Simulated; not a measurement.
# BSiHCl (quartet): correlated methods under varied settings

What do other methods and options give for BSiHCl (quartet) at this geometry, and how long do they take?

Method: the settings change from run to run; program: unnamed code, Gaussian basis.

17 further runs of the same task are left out: 5 that didn't finish, 12 set aside as unsound or not needed. Runs told in other sessions of the task aren't counted.

## (1) The system

The geometry is a PBE0/def2-TZVP stationary point (not a proven minimum) of the parent state, kept for this charge and spin.

4 atoms, charge 0, spin multiplicity 4.

Atoms are counted from 1 here; the program's logs count them from 0.

Bond lengths: B1–Si2 2.006 Å, Si2–Cl3 2.045 Å, Si2–H4 1.489 Å. Angles: B1–Si2–Cl3 126.7°, B1–Si2–H4 124.7°, Cl3–Si2–H4 108.6°.

## (2) CCSD on UHF/cc-pVDZ

File in.yaml:

```yaml
crystal:
  periodic: [false, false, false]
  atoms:
    - {symbol: B, position_ang: [0.000000, -0.774798, 2.297978]}
    - {symbol: Si, position_ang: [0.000000, 0.426352, 0.690864]}
    - {symbol: Cl, position_ang: [0.000000, -0.155923, -1.269218]}
    - {symbol: H, position_ang: [0.000000, 1.914765, 0.744971]}
basis:
  gaussian: {orbitals: cc-pVDZ}
magnetization: {spin_polarized: true, initial_magnetization: 3}
correlation: {method: ccsd, electrons: outside_noble_gas}
```

Command:

```sh
$ dft run in.yaml --threads 1 --pin off --events-out ev --progress --plain --max-ram 2393MiB
```

Log (excerpt; [...] marks lines left out):

```text
Functional definition: HF
  name "HF"
  cite "Fock, Z. Phys. 61, 126 (1930) doi:10.1007/BF01340294"
  parent pbe
[...]
554 factors; integrals over basis functions are off by at most 1.2e-3 eV
[...]
mean field -21050.46445996 eV, -773.5903003864 hartree, gradient 8.8e-6 eV, S^2 3.757811; 3 other end points of the search recorded, 0 dependent functions left out
determinant -21050.46445996 eV, -773.5903003864 hartree, with singles and doubles -21058.35333392 eV, -773.8802111569 hartree
determinant -21048.90491277 eV, -773.5329880842 hartree, with singles and doubles -21056.53861525 eV, -773.8135214758 hartree
11 core orbitals not correlated: weight in the atoms' cores, before any rotation towards them, 1.000 or more for the frozen orbitals, at most 0.000 for the correlated occupied ones
reference -21050.46445996 eV, -773.5903003864 hartree; 9, 6 occupied and 35, 38 virtual orbitals, 554 factors
second order -6.86075543 eV of doubles, -0.00000000 eV of singles
cycle   1  -7.88938323 eV  change   -5.1e-4 eV  update   1.2e-3
[...]
cycle   7  -7.88999737 eV  change   -2.2e-6 eV  update   7.6e-6
Total energy: -21058.35445734 eV, -773.8802524418 hartree
```

Wall time 4 s (1 thread of Intel Xeon Platinum 8259CL at 2.50GHz, shared host).

From the report: ⟨S²⟩ of the determinant 3.758 (pure quartet: 3.75); correlation -7.8900 eV; T1 0.023; largest double amplitude 0.05.

## (3) BCCD/cc-pVDZ

in.yaml, as its differences from that of step 2:

```diff
@@ -9,3 +9,5 @@
   gaussian: {orbitals: cc-pVDZ}
-magnetization: {spin_polarized: true, initial_magnetization: 3}
-correlation: {method: ccsd, electrons: outside_noble_gas}
+magnetization: {spin_polarized: false, initial_magnetization: 3}
+hamiltonian: {xc: {name: r2SCAN}}
+correlation: {method: bccd, electrons: outside_noble_gas}
+scf: {omitted_lower_state_checks: [cluster_reference]}
```

The command is unchanged.

Log (excerpt; [...] marks lines left out):

```text
Functional definition: r2SCAN
  name "r2SCAN"
  cite "Furness, Kaplan, Ning, Perdew & Sun, J. Phys. Chem. Lett. 11, 8208 (2020) doi:10.1021/acs.jpclett.0c02405"
  cite "Furness, Kaplan, Ning, Perdew & Sun, J. Phys. Chem. Lett. 11, 9248 (2020) doi:10.1021/acs.jpclett.0c03077"
  parent r2scan
[...]
554 factors; integrals over basis functions are off by at most 1.2e-3 eV
[...]
mean field -21086.80459113 eV, -774.9257755746 hartree, gradient 9.2e-6 eV, S^2 3.750000; 0 other end points of the search recorded, 0 dependent functions left out
11 core orbitals not correlated: weight in the atoms' cores, before any rotation towards them, 1.000 or more for the frozen orbitals, at most 0.000 for the correlated occupied ones
reference -21049.93096290 eV, -773.5706947308 hartree; 9, 6 occupied and 35, 38 virtual orbitals, 554 factors
second order -7.32572639 eV of doubles, -0.29966534 eV of singles
cycle   1  -8.08027418 eV  change   -4.6e-1 eV  update   7.3e-2
[...]
cycle  12  -8.32921288 eV  change   -4.1e-6 eV  update   1.1e-5
Total energy: -21058.26017578 eV, -773.8767876585 hartree
Checks for a lower state left out: cluster_reference
```

Wall time 5.5 s (1 thread of Intel Xeon Platinum 8259CL at 2.50GHz, shared host).

From the report: correlation -8.3292 eV; largest double amplitude 0.05.

## (4) BCCD(T) on ROHF/cc-pVDZ

in.yaml, as its differences from that of step 3:

```diff
@@ -10,4 +10,4 @@
 magnetization: {spin_polarized: false, initial_magnetization: 3}
-hamiltonian: {xc: {name: r2SCAN}}
-correlation: {method: bccd, electrons: outside_noble_gas}
-scf: {omitted_lower_state_checks: [cluster_reference]}
+correlation: {method: bccd_t, electrons: valence}
+scf: {lower_state_search: off}
+output: {forces: true}
```

Same command.

Log (excerpt; [...] marks lines left out):

```text
Functional definition: HF
  name "HF"
  cite "Fock, Z. Phys. 61, 126 (1930) doi:10.1007/BF01340294"
  parent pbe
[...]
554 factors; integrals over basis functions are off by at most 1.2e-3 eV
[...]
mean field -21050.40468288 eV, -773.5881036189 hartree, gradient 3.8e-6 eV, S^2 3.750000; 0 other end points of the search recorded, 0 dependent functions left out
11 core orbitals not correlated: weight in the atoms' cores, before any rotation towards them, 1.000 or more for the frozen orbitals, at most 0.000 for the correlated occupied ones
reference -21050.40468288 eV, -773.5881036189 hartree; 9, 6 occupied and 35, 38 virtual orbitals, 554 factors
second order -6.90829671 eV of doubles, -0.03518909 eV of singles
cycle   1  -7.65462514 eV  change   -7.1e-1 eV  update   7.6e-2
[...]
cycle  16  -7.93603578 eV  change    2.7e-7 eV  update   5.7e-7
perturbative correction -0.25898576 eV, -0.0095175512 hartree
[...]
Total energy: -21058.59970442 eV, -773.8892651059 hartree
Atom 0 at     0.000000    -0.774798     2.297978 Å, force    -0.000000     1.072563    -1.528845 eV/Å
Atom 1 at     0.000000     0.426352     0.690864 Å, force     0.000000    -0.889604     2.247329 eV/Å
Atom 2 at     0.000000    -0.155923    -1.269218 Å, force     0.000000    -0.146718    -0.599983 eV/Å
Atom 3 at     0.000000     1.914765     0.744971 Å, force     0.000000    -0.036241    -0.118501 eV/Å
Dipole moment:     0.000000     0.261908    -0.115311 e Å
Checks for a lower state left out: starts, cluster_reference, orbital_swaps, neighbouring_geometries, increment
```

Run time: 13 s. Hardware: 1 thread of Intel Xeon Platinum 8259CL at 2.50GHz, shared host; peak memory 0.28 GiB.

From the report: correlation -8.1950 eV; largest double amplitude 0.05.

## (5) BCCD(T)/STO-3G

in.yaml, as its differences from that of step 4:

```diff
@@ -8,6 +8,6 @@
 basis:
-  gaussian: {orbitals: cc-pVDZ}
-magnetization: {spin_polarized: false, initial_magnetization: 3}
-correlation: {method: bccd_t, electrons: valence}
-scf: {lower_state_search: off}
+  gaussian: {orbitals: STO-3G}
+magnetization: {spin_polarized: true, initial_magnetization: 3}
+hamiltonian: {xc: {name: PBE}}
+correlation: {method: bccd_t, electrons: outside_noble_gas}
 output: {forces: true}
```

Launched as before.

Log (excerpt; [...] marks lines left out):

```text
Functional definition: PBE
  name "PBE"
  cite "Perdew, Burke & Ernzerhof, Phys. Rev. Lett. 77, 3865 (1996) doi:10.1103/PhysRevLett.77.3865"
  parent pbe
[...]
266 factors; integrals over basis functions are off by at most 2.9e-5 eV
[...]
mean field -20839.59119556 eV, -765.8408508548 hartree, gradient 9.3e-6 eV, S^2 3.751087; 1 other end points of the search recorded, 0 dependent functions left out
11 core orbitals not correlated: weight in the atoms' cores, before any rotation towards them, 0.999 or more for the frozen orbitals, at most 0.000 for the correlated occupied ones
reference -20815.05913706 eV, -764.9393143331 hartree; 9, 6 occupied and 4, 7 virtual orbitals, 266 factors
second order -1.75554615 eV of doubles, -0.35495384 eV of singles
cycle   1  -2.38479676 eV  change   -2.8e-1 eV  update   6.6e-2
[...]
cycle  14  -2.59765704 eV  change    3.9e-7 eV  update   9.2e-7
perturbative correction -0.04954879 eV, -0.0018208844 hartree
[...]
Total energy: -20817.70634288 eV, -765.0365973529 hartree
Atom 0 at     0.000000    -0.774798     2.297978 Å, force    -0.000000     1.697542    -2.526004 eV/Å
Atom 1 at     0.000000     0.426352     0.690864 Å, force    -0.000000    -0.482149     4.206411 eV/Å
Atom 2 at     0.000000    -0.155923    -1.269218 Å, force    -0.000000    -0.462463    -1.478205 eV/Å
Atom 3 at     0.000000     1.914765     0.744971 Å, force     0.000000    -0.752929    -0.202202 eV/Å
Dipole moment:     0.000000     0.182832     0.434990 e Å
```

Wall time 2.8 s (1 thread of Intel Xeon Platinum 8259CL at 2.50GHz, shared host).

From the report: ⟨S²⟩ of the determinant 3.751 (pure quartet: 3.75); correlation -2.6472 eV; largest double amplitude 0.07.

## (6) CCSDT(Q)/STO-3G

in.yaml, as its differences from that of step 5:

```diff
@@ -8,6 +8,7 @@
 basis:
-  gaussian: {orbitals: STO-3G}
+  gaussian: {orbitals: STO-3G, point_charges: [{charge: -1.00, position_ang: [4.125, -0.481, 0.434]}]}
 magnetization: {spin_polarized: true, initial_magnetization: 3}
-hamiltonian: {xc: {name: PBE}}
-correlation: {method: bccd_t, electrons: outside_noble_gas}
+hamiltonian: {xc: {name: B3LYP}}
+correlation: {method: ccsdt_q, electrons: outside_noble_gas, diis_vectors: 2}
+scf: {lower_state_search: full}
 output: {forces: true}
```

Same command.

Log (excerpt; [...] marks lines left out):

```text
Functional definition: B3LYP
  name "B3LYP"
  cite "Stephens, Devlin, Chabalowski & Frisch, J. Phys. Chem. 98, 11623 (1994) doi:10.1021/j100096a001"
  cite "Becke, Phys. Rev. A 38, 3098 (1988) doi:10.1103/PhysRevA.38.3098"
  cite "Lee, Yang & Parr, Phys. Rev. B 37, 785 (1988) doi:10.1103/PhysRevB.37.785"
  cite "Vosko, Wilk & Nusair, Can. J. Phys. 58, 1200 (1980) doi:10.1139/p80-159"
[...]
421 factors; integrals over basis functions are off by at most 3.9e-8 eV
[...]
mean field -20850.65126566 eV, -766.2473009339 hartree, gradient 3.7e-6 eV, S^2 3.751052; 7 other end points of the search recorded, 0 dependent functions left out
11 core orbitals not correlated: weight in the atoms' cores, before any rotation towards them, 0.999 or more for the frozen orbitals, at most 0.000 for the correlated occupied ones
reference -20815.56092126 eV, -764.9577545624 hartree; 9, 6 occupied and 4, 7 virtual orbitals, 421 factors
second order -1.61743738 eV of doubles, -0.20391889 eV of singles
cycle   1  -2.09938158 eV  change   -2.8e-1 eV  update   6.5e-2
[...]
cycle  23  -2.39757075 eV  change    1.1e-8 eV  update   7.9e-7
perturbative correction -0.00402127 eV, -0.0001477791 hartree
[...]
Total energy: -20817.96251329 eV, -765.0460114415 hartree
Atom 0 at     0.000000    -0.774798     2.297978 Å, force    -0.025862     1.727999    -2.526649 eV/Å
Atom 1 at     0.000000     0.426352     0.690864 Å, force     0.312666    -0.652331     4.210244 eV/Å
Atom 2 at     0.000000    -0.155923    -1.269218 Å, force    -0.171325    -0.412524    -1.541107 eV/Å
Atom 3 at     0.000000     1.914765     0.744971 Å, force     0.009474    -0.725762    -0.221725 eV/Å
Dipole moment:     0.071037     0.184319     0.415473 e Å
```

It took 31 s on 1 thread of Intel Xeon Platinum 8259CL at 2.50GHz, shared host; peak memory 0.59 GiB.

From the report: ⟨S²⟩ of the determinant 3.751 (pure quartet: 3.75); correlation -2.4016 eV; T1 0.017; largest double amplitude 0.08. The orbitals are Kohn-Sham ones, so correlation energy and T1 don't compare with those on Hartree-Fock orbitals.

## (7) NEVPT2(7,8)/STO-3G

File in.yaml:

```yaml
crystal:
  periodic: [false, false, false]
  atoms:
    - {symbol: B, position_ang: [0.000000, -0.774798, 2.297978]}
    - {symbol: Si, position_ang: [0.000000, 0.426352, 0.690864]}
    - {symbol: Cl, position_ang: [0.000000, -0.155923, -1.269218]}
    - {symbol: H, position_ang: [0.000000, 1.914765, 0.744971]}
basis:
  gaussian: {orbitals: STO-3G}
magnetization: {spin_polarized: false, initial_magnetization: 3}
correlation: {method: sc_nevpt2, electrons: valence, active_space: {window: {electrons: 7, orbitals: 8}}}
accuracy: high
output: {forces: true}
```

Launched as before.

Log (excerpt; [...] marks lines left out):

```text
Functional definition: HF
  name "HF"
  cite "Fock, Z. Phys. 61, 126 (1930) doi:10.1007/BF01340294"
  parent pbe
[...]
433 factors; integrals over basis functions are off by at most 1.6e-8 eV
[...]
mean field -20815.80518401 eV, -764.9667310529 hartree, gradient 6.4e-8 eV, S^2 3.750000; 4 other end points of the search recorded, 0 dependent functions left out
reference -20815.80518401 eV, -764.9667310529 hartree; 20, 17 occupied and 4, 7 virtual orbitals, 433 factors
state -20817.26338718 eV, -765.0203190311 hartree
state -20817.26338718 eV, -765.0203190311 hartree; corrected -20817.65282767 eV, -765.0346307049 hartree
[...]
Total energy: -20817.65282767 eV, -765.0346307049 hartree
Atom 0 at     0.000000    -0.774798     2.297978 Å, force     0.000000     1.587065    -2.431545 eV/Å
Atom 1 at     0.000000     0.426352     0.690864 Å, force    -0.000000    -0.450510     3.850814 eV/Å
Atom 2 at     0.000000    -0.155923    -1.269218 Å, force     0.000000    -0.392088    -1.193153 eV/Å
Atom 3 at     0.000000     1.914765     0.744971 Å, force     0.000000    -0.744466    -0.226116 eV/Å
Dipole moment:     0.000000     0.187384     0.465720 e Å
```

Run time: 7 s. Hardware: 1 thread of Intel Xeon Platinum 8259CL at 2.50GHz, shared host.

From the report: 792 determinants; active occupations 1.97, 1.95, 1.00, 1.00, 0.98, 0.04, 0.04, 0.02.

## (8) NEVPT2(5,4)/STO-3G

in.yaml, as its differences from that of step 7:

```diff
@@ -10,4 +10,3 @@
 magnetization: {spin_polarized: false, initial_magnetization: 3}
-correlation: {method: sc_nevpt2, electrons: valence, active_space: {window: {electrons: 7, orbitals: 8}}}
-accuracy: high
-output: {forces: true}
+hamiltonian: {pseudopotentials: {relativity: none}}
+correlation: {method: sc_nevpt2, electrons: outside_noble_gas, active_space: {window: {electrons: 5, orbitals: 4}}}
```

The command is unchanged.

Log:

```text
Functional definition: HF
  name "HF"
  cite "Fock, Z. Phys. 61, 126 (1930) doi:10.1007/BF01340294"
  parent pbe
  exchange = exact_x
  correlation = 0
266 factors; integrals over basis functions are off by at most 2.9e-5 eV
mean field evaluation 1: about -20812.7909 eV, gradient 1.3e1 eV
mean field evaluation 2: about -20812.8173 eV, gradient 1.3e1 eV
mean field evaluation 4: about -20815.5828 eV, gradient 2.7e0 eV
mean field evaluation 8: about -20815.8061 eV, gradient 1.7e-4 eV
mean field evaluation 16: about -20815.7088 eV, gradient 9.5e-1 eV
mean field -20815.80507940 eV, -764.9667272086 hartree, gradient 8.2e-6 eV, S^2 3.750000; 4 other end points of the search recorded, 0 dependent functions left out
reference -20815.80507940 eV, -764.9667272086 hartree; 20, 17 occupied and 4, 7 virtual orbitals, 266 factors
state -20815.80507940 eV, -764.9667272086 hartree
state -20815.80507940 eV, -764.9667272086 hartree; corrected -20817.07625043 eV, -765.0134418823 hartree
WARN: 1 active orbitals are nearly empty or full. The corrections depend on them more than the energy does, and are more stable in an active space without them
Total energy: -20817.07625043 eV, -765.0134418823 hartree
```

Wall time 0.66 s (1 thread of Intel Xeon Platinum 8259CL at 2.50GHz, shared host).

From the report: 3 determinants; active occupations 2.00, 1.00, 1.00, 1.00. The report marks this result as in doubt.

## (9) MRCISD+Q(9,7)/6-31G

File in.yaml:

```yaml
crystal:
  periodic: [false, false, false]
  atoms:
    - {symbol: B, position_ang: [0.000000, -0.774798, 2.297978]}
    - {symbol: Si, position_ang: [0.000000, 0.426352, 0.690864]}
    - {symbol: Cl, position_ang: [0.000000, -0.155923, -1.269218]}
    - {symbol: H, position_ang: [0.000000, 1.914765, 0.744971]}
basis:
  gaussian: {orbitals: 6-31G}
magnetization: {spin_polarized: false, initial_magnetization: 3}
correlation: {method: fic_mrcisd_q, electrons: valence, active_space: {window: {electrons: 9, orbitals: 7}}}
```

Launched as before.

Log (excerpt; [...] marks lines left out):

```text
Functional definition: HF
  name "HF"
  cite "Fock, Z. Phys. 61, 126 (1930) doi:10.1007/BF01340294"
  parent pbe
[...]
438 factors; integrals over basis functions are off by at most 2.0e-4 eV
[...]
mean field -21047.32816833 eV, -773.4750437948 hartree, gradient 7.3e-6 eV, S^2 3.750000; 2 other end points of the search recorded, 0 dependent functions left out
reference -21047.32816833 eV, -773.4750437948 hartree; 20, 17 occupied and 17, 20 virtual orbitals, 438 factors
state -21047.80649425 eV, -773.4926219482 hartree
contracted CI cycle   1: correlation 0.00000000 eV, 0.0000000000 hartree, residual 1.18e1 eV
contracted CI cycle   2: correlation -2.77607213 eV, -0.1020187690 hartree, residual 2.55e0 eV
contracted CI cycle   3: correlation -2.95210712 eV, -0.1084879356 hartree, residual 8.56e-1 eV
contracted CI cycle   4: correlation -2.97494696 eV, -0.1093272842 hartree, residual 3.56e-1 eV
contracted CI cycle   5: correlation -2.97921392 eV, -0.1094840923 hartree, residual 1.68e-1 eV
contracted CI cycle   6: correlation -2.98001589 eV, -0.1095135639 hartree, residual 7.92e-2 eV
contracted CI cycle   7: correlation -2.98019523 eV, -0.1095201547 hartree, residual 3.28e-2 eV
contracted CI cycle   8: correlation -2.98022476 eV, -0.1095212397 hartree, residual 1.46e-2 eV
contracted CI cycle   9: correlation -2.98022979 eV, -0.1095214249 hartree, residual 6.34e-3 eV
contracted CI cycle  10: correlation -2.98023072 eV, -0.1095214590 hartree, residual 2.87e-3 eV
contracted CI cycle  11: correlation -2.98023091 eV, -0.1095214659 hartree, residual 1.30e-3 eV
state -21047.80649425 eV, -773.4926219482 hartree; corrected -21051.04296571 eV, -773.6115600806 hartree
Total energy: -21051.04296571 eV, -773.6115600806 hartree
```

Wall time 5.5 s (1 thread of Intel Xeon Platinum 8259CL at 2.50GHz, shared host).

From the report: 135 determinants; active occupations 2.00, 2.00, 1.97, 1.00, 1.00, 1.00, 0.03.

## (10) CASCI(3,6)/STO-3G

in.yaml, as its differences from that of step 9:

```diff
@@ -8,4 +8,6 @@
 basis:
-  gaussian: {orbitals: 6-31G}
+  gaussian: {orbitals: STO-3G}
 magnetization: {spin_polarized: false, initial_magnetization: 3}
-correlation: {method: fic_mrcisd_q, electrons: valence, active_space: {window: {electrons: 9, orbitals: 7}}}
+correlation: {active_space: {window: {electrons: 3, orbitals: 6}, fixed_orbitals: true}}
+scf: {lower_state_search: full}
+output: {forces: true}
```

Launched as before.

Log (excerpt; [...] marks lines left out):

```text
Functional definition: HF
  name "HF"
  cite "Fock, Z. Phys. 61, 126 (1930) doi:10.1007/BF01340294"
  parent pbe
[...]
266 factors; integrals over basis functions are off by at most 2.9e-5 eV
[...]
mean field -20815.80507940 eV, -764.9667272086 hartree, gradient 8.2e-6 eV, S^2 3.750000; 10 other end points of the search recorded, 0 dependent functions left out
reference -20815.80507940 eV, -764.9667272086 hartree; 20, 17 occupied and 4, 7 virtual orbitals, 266 factors
state -20815.90299230 eV, -764.9703254412 hartree
[...]
Total energy: -20815.90299230 eV, -764.9703254412 hartree
Atom 0 at     0.000000    -0.774798     2.297978 Å, force     0.000000     2.011074    -3.042089 eV/Å
Atom 1 at     0.000000     0.426352     0.690864 Å, force    -0.000000     0.122150     4.457100 eV/Å
Atom 2 at     0.000000    -0.155923    -1.269218 Å, force     0.000000    -0.393070    -1.139928 eV/Å
Atom 3 at     0.000000     1.914765     0.744971 Å, force     0.000000    -1.740154    -0.275082 eV/Å
Dipole moment:    -0.000000     0.117119     0.613322 e Å
```

It took 0.81 s on 1 thread of Intel Xeon Platinum 8259CL at 2.50GHz, shared host.

From the report: 12 determinants; active occupations 1.00, 0.99, 0.99, 0.01, 0.01, 0.00.

## (11) The runs in one table

Where basis and cores are those of an earlier UCCSDT(Q)/cc-pVDZ run (-21058.6618 eV), and the records show the same count of frozen orbitals and kind of state, the miss against it is given; a blank cell means that this couldn't be shown. † marks a result that the program doubts.

| level | correlated | functions | energy (eV) | from UCCSDT(Q) (meV) | time |
| --- | --- | --- | --- | --- | --- |
| CCSD on UHF/cc-pVDZ | outside noble gas | 55 | -21058.3545 | 307.3 | 4 s |
| BCCD/cc-pVDZ (on r2SCAN orbitals) | outside noble gas | 55 | -21058.2602 | 401.6 | 5.5 s |
| BCCD(T) on ROHF/cc-pVDZ | valence | 55 | -21058.5997 | 62.1 | 13 s |
| BCCD(T)/STO-3G (on PBE orbitals) | outside noble gas | 24 | -20817.7063 |  | 2.8 s |
| CCSDT(Q)/STO-3G (beside a point charge, on B3LYP orbitals) | outside noble gas | 24 | -20817.9625 |  | 31 s |
| NEVPT2(7,8)/STO-3G | valence | 24 | -20817.6528 |  | 7 s |
| NEVPT2(5,4)/STO-3G † | outside noble gas | 24 | -20817.0763 |  | 0.66 s |
| MRCISD+Q(9,7)/6-31G | valence | 37 | -21051.0430 |  | 5.5 s |
| CASCI(3,6)/STO-3G |  | 24 | -20815.9030 |  | 0.81 s |

## (12) What came out

| quantity | value |
| --- | --- |
| runs | 9 |
| quickest | NEVPT2(5,4)/STO-3G †, 0.66 s |
| slowest | CCSDT(Q)/STO-3G (beside a point charge, on B3LYP orbitals), 31 s |

In words: Total energies in different bases, with other cores or another treatment of relativity can't be set against each other. CCSDT(Q)/STO-3G (beside a point charge, on B3LYP orbitals) took 47 times as long as NEVPT2(5,4)/STO-3G †; the jobs differ in more than the method. Among the correlated runs with a miss given, it spans +62 to +402 meV. Cores frozen from Kohn-Sham orbitals shift the total energy.
